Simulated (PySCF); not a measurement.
# AlHCl2 (SMILES [H][Al]([Cl])[Cl]) at wB97X-V/STO-6G

Aim: the energy change on altering one bond length of AlHCl2 at wB97X-V/STO-6G, from 2 runs. 

The calculation is run with PySCF 2.14.0.

11 further runs of the same task are left out: 11 set aside as unsound or not needed.

### Step 1. The molecule

AlHCl2: 4 atoms, total charge 0, spin state singlet. As SMILES, `[H][Al]([Cl])[Cl]`. The shape comes from GFN2-xTB, which is rough for such elements, and wasn't checked as a minimum.

Bond lengths: Al1–Cl2 2.022 Å, Al1–Cl3 2.023 Å, Al1–H4 1.522 Å. Angles: Cl2–Al1–Cl3 124.1°, Cl2–Al1–H4 118.0°, Cl3–Al1–H4 117.9°.

### Step 2. A single-point energy at wB97X-V/STO-6G

mol.xyz

```xyz
4
AlCl2H
Al    -0.047750    -0.080660    -0.000420
Cl     1.971850    -0.182600     0.014280
Cl    -1.095680     1.649890    -0.015830
H     -0.828410    -1.386630     0.001980
```

run.py

```python
from pyscf import gto, dft

mol = gto.M(
    atom='mol.xyz',
    spin=0,
    basis='sto-6g',
    max_memory=1860,
    verbose=4,
)

calc0 = dft.RKS(mol, xc='wb97x-v')
calc0.conv_tol = 1e-10
calc0.nlcgrids.level = 1
calc0.grids.level = 5
calc0.kernel()
if not calc0.converged:
    calc0 = calc0.newton().run(calc0.mo_coeff, calc0.mo_occ)

e_final = calc0.e_tot
print('Final energy', e_final)
```

The run is started by

```console
$ OMP_NUM_THREADS=1 python run.py
```

Output:

```text
PySCF version 2.14.0

[INPUT] num. atoms = 4
[INPUT] num. electrons = 48
[INPUT] charge = 0
[INPUT] spin (= nelec alpha-beta = 2S) = 0
[INPUT] symmetry False subgroup None
[INPUT] Mole.unit = angstrom
[INPUT] Symbol           X                Y                Z      unit          X                Y                Z       unit  Magmom
[INPUT]  1 Al    -0.047750000000  -0.080660000000  -0.000420000000 AA   -0.090234422448  -0.152425309207  -0.000793684972 Bohr   0.0
[INPUT]  2 Cl     1.971850000000  -0.182600000000   0.014280000000 AA    3.726256458724  -0.345063990346   0.026985289059 Bohr   0.0
[INPUT]  3 Cl    -1.095680000000   1.649890000000  -0.015830000000 AA   -2.070535120163   3.117840235659  -0.029914364552 Bohr   0.0
[INPUT]  4 H     -0.828410000000  -1.386630000000   0.001980000000 AA   -1.565468018851  -2.620350936106   0.003741657727 Bohr   0.0

nuclear repulsion = 168.858064491441
number of shells = 16
number of NR pGTOs = 168
number of NR cGTOs = 28
basis = sto-6g
ecp = {}

******** <class 'pyscf.dft.rks.RKS'> ********
method = RKS
initial guess = minao
damping factor = 0
level_shift factor = 0
DIIS = <class 'pyscf.scf.diis.CDIIS'>
diis_start_cycle = 1
diis_space = 8
diis_damp = 0
SCF conv_tol = 1e-10
SCF conv_tol_grad = None
SCF max_cycles = 50
direct_scf = True
direct_scf_tol = 1e-13
XC library pyscf.dft.libxc version 7.0.0
    S. Lehtola, C. Steigemann, M. J.T. Oliveira, and M. A.L. Marques.,  SoftwareX 7, 1–5 (2018)
XC functionals = wb97x-v
    N. Mardirossian and M. Head-Gordon.,  Phys. Chem. Chem. Phys. 16, 9904-9924 (2014)
radial grids:
    Treutler-Ahlrichs [JCP 102, 346 (1995); DOI:10.1063/1.469408] (M4) radial grids

becke partition: Becke, JCP 88, 2547 (1988); DOI:10.1063/1.454033
pruning grids: <function nwchem_prune>
grids dens level: 5
symmetrized grids: False
atomic radii adjust function: <function treutler_atomic_radii_adjust>
** Following is NLC and NLC Grids **
NLC functional = wb97x-v
radial grids:
    Treutler-Ahlrichs [JCP 102, 346 (1995); DOI:10.1063/1.469408] (M4) radial grids

becke partition: Becke, JCP 88, 2547 (1988); DOI:10.1063/1.454033
pruning grids: <function nwchem_prune>
grids dens level: 1
symmetrized grids: False
atomic radii adjust function: <function treutler_atomic_radii_adjust>
small_rho_cutoff = 0
Set gradient conv threshold to 1e-05
Initial guess from minao.
tot grids = 152688
tot grids = 21456
init E= -1158.8712966779
  HOMO = -0.419266617466148  LUMO = 0.0775668234580887  gap/eV = 13.51953
cycle= 1 E= -1159.28576708828  delta_E= -0.414  |g|= 0.335  |ddm|= 2.18
  HOMO = -0.327779870306554  LUMO = 0.127851028915415  gap/eV = 12.39835
cycle= 2 E= -1159.33957429085  delta_E= -0.0538  |g|= 0.107  |ddm|= 0.928
  HOMO = -0.34670826301677  LUMO = 0.187042202689996  gap/eV = 14.52409
cycle= 3 E= -1159.343016401  delta_E= -0.00344  |g|= 0.00919  |ddm|= 0.169
  HOMO = -0.347670689804181  LUMO = 0.189462361458631  gap/eV = 14.61613
cycle= 4 E= -1159.343082719  delta_E= -6.63e-05  |g|= 0.00168  |ddm|= 0.0267
  HOMO = -0.347511447007916  LUMO = 0.189158974399144  gap/eV = 14.60355
cycle= 5 E= -1159.34308529237  delta_E= -2.57e-06  |g|= 9.94e-05  |ddm|= 0.00642
  HOMO = -0.347518659857183  LUMO = 0.18913140054008  gap/eV = 14.60299
cycle= 6 E= -1159.34308530008  delta_E= -7.72e-09  |g|= 1.34e-05  |ddm|= 0.00033
  HOMO = -0.347519750912305  LUMO = 0.189135268401196  gap/eV = 14.60313
cycle= 7 E= -1159.34308530025  delta_E= -1.7e-10  |g|= 2.13e-06  |ddm|= 4.96e-05
  HOMO = -0.347519618875868  LUMO = 0.189135196795632  gap/eV = 14.60312
cycle= 8 E= -1159.34308530026  delta_E= -6.14e-12  |g|= 3.61e-07  |ddm|= 9.31e-06
  HOMO = -0.3475195833556  LUMO = 0.189135177694459  gap/eV = 14.60312
Extra cycle  E= -1159.34308530026  delta_E= -6.82e-13  |g|= 1.19e-07  |ddm|= 1.03e-06
converged SCF energy = -1159.34308530026
Final energy -1159.3430853002594
```

Run time: 21 s. Hardware: 1 thread of Arm Neoverse V2, shared host; peak memory 0.23 GiB.

### Step 3. The distorted shape

input.py

```python
from pyscf import gto, dft

system = gto.Mole()
system.atom = '''
Al     0.108376     0.180523    -0.000900
Cl     2.127976     0.078583     0.013800
Cl    -0.939554     1.911073    -0.016310
H     -0.828410    -1.386630     0.001980
'''
system.verbose = 3
system.charge = 0
system.basis = 'sto-6g'
system.max_memory = 1860
system.spin = 0
system.build()

myscf = dft.RKS(system)
myscf.xc = 'wb97x-v'
myscf.grids.level = 5
myscf.conv_tol = 1e-10
myscf.nlcgrids.level = 1
myscf.kernel()
if not myscf.converged:
    myscf = myscf.newton().run(myscf.mo_coeff, myscf.mo_occ)

e_tot = myscf.e_tot
print('E = %.10f Eh' % e_tot)
```

The run is started by

```console
$ OMP_NUM_THREADS=1 python input.py
```

Output:

```text
converged SCF energy = -1159.30766187119
E = -1159.3076618712 Eh
```

It took 21 s on 1 thread of Arm Neoverse V2, shared host; peak memory 0.23 GiB.

### Step 4. Outcome

At wB97X-V/STO-6G:

| quantity | value |
| --- | --- |
| first shape: total energy | -1159.34309 Eh |
| first shape: dipole moment | 1.89 D |
| first shape: HOMO energy | -9.46 eV |
| first shape: LUMO energy | 5.15 eV |
| first shape: HOMO–LUMO gap | 14.60 eV |
| distorted shape: total energy | -1159.30766 Eh |
| distorted shape: dipole moment | 1.64 D |
| distorted shape: HOMO energy | -9.00 eV |
| distorted shape: LUMO energy | 5.11 eV |
| distorted shape: HOMO–LUMO gap | 14.11 eV |
| energy change with the Al1–H4 bond stretched from 1.522 to 1.826 Å | 0.964 eV |

With the Al1–H4 bond stretched from 1.522 to 1.826 Å the energy rises by 0.96 eV (22.2 kcal/mol). The first shape isn't relaxed at this level, so the change isn't measured from a minimum. The minimal basis adds a large error of its own. Mulliken charges (first shape) run from -0.43 on Cl3 to +1.05 on Al1. Mulliken charges (distorted shape) run from -0.42 on Cl3 to +1.03 on Al1.
